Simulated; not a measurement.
Rock-salt LiBr, treated with r²SCAN0 (plane waves, PAW).

Settings: plane-wave cutoff 520 eV, 8×8×8 k mesh, Fermi–Dirac smearing 0.01 eV, scalar-relativistic PAW data made under PBE.

Response to compression and expansion:

```
V (Å³/atom)  P (GPa)  direct gap at Γ (eV)
-----------  -------  --------------------
19.304          1.65                 7.776
19.901          0.63                 7.607
20.320          0.00                 7.496
20.828         -0.67                 7.370
21.336         -1.25                 7.252
```

A straight line through the gaps at Γ against ln V gives a volume deformation potential dE_g(Γ)/d ln V of -5.2 eV: the gap at Γ widens under compression.

Measured, for comparison: band gap 7.6 eV (temperature not stated, not corrected to a static lattice; as tabulated in Abedi et al. (2022), arXiv:2211.14644).

Spin–orbit coupling is not included.
